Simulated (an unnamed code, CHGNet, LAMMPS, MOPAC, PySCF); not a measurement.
# Equilibrium lattice constant a of rock-salt MgO: levels of theory against measurement

Reference value: 4.189 Å (measured, static lattice: zero-point anharmonic expansion removed; as tabulated in Mejia-Rodriguez and Trickey (2018), arXiv:1807.09216).

```tsv
level (code)	value (Å)	error (%)
ionic model pedone2006 (rigid ions, LAMMPS)	4.240	+1.22
AM1 semi-empirical Hartree-Fock (MOPAC)	4.697	+12.1
CHGNet-r²SCAN	4.203	+0.33
LDA (unnamed code)	4.160	-0.69
PBE (unnamed code)	4.254	+1.55
PBE-D4 (unnamed code)	4.226	+0.88
r²SCAN+rVV10 (unnamed code)	4.195	+0.14
B3LYP (VWN-RPA form) (unnamed code)	4.223	+0.81
PBE0 (unnamed code)	4.202	+0.31
Hartree–Fock (unnamed code)	4.184	-0.12
MP2 (PySCF)	4.250 ± 0.02	+1.46
CCSD(T) (PySCF)	4.240 ± 0.02	+1.22
```

Once the reference is moved by up to 0.12 % (a margin picked here for doubts on the reference and the settings) and values within 0.10 % count as equal, the nearest can be Hartree–Fock (-0.12 %) or r²SCAN+rVV10 (+0.14 %). Farthest off among them: AM1 semi-empirical Hartree-Fock (MOPAC) (+12.1 %). Within 0.5 %: CHGNet-r²SCAN, r²SCAN+rVV10, PBE0, Hartree–Fock.

A ± on a computed value is a rough bar: the spread of its extrapolation, a floor set from checks against published values, or a statistical error. AM1 semi-empirical Hartree-Fock (MOPAC): the cell moved over 20 % in volume from its start. AM1 semi-empirical Hartree-Fock (MOPAC): the method was fitted mainly to molecules. AM1 semi-empirical Hartree-Fock (MOPAC): the run uses a supercell at the zone centre in place of a k mesh. Cutoffs and k meshes differ between the levels. The unnamed code's density-functional and Hartree–Fock values are scalar-relativistic unless marked +SOC, with PAW data made under PBE.

Empirical potentials (ionic model pedone2006) are fitted to chosen data: where that held the value shown, agreement is built in, and what lay outside the fit can be far off. Machine-learned potentials (CHGNet-r²SCAN) are trained on DFT data: a solid inside that data is no test of them.

Differences are worked out from the printed values.

The unnamed code is a program for electronic structure.
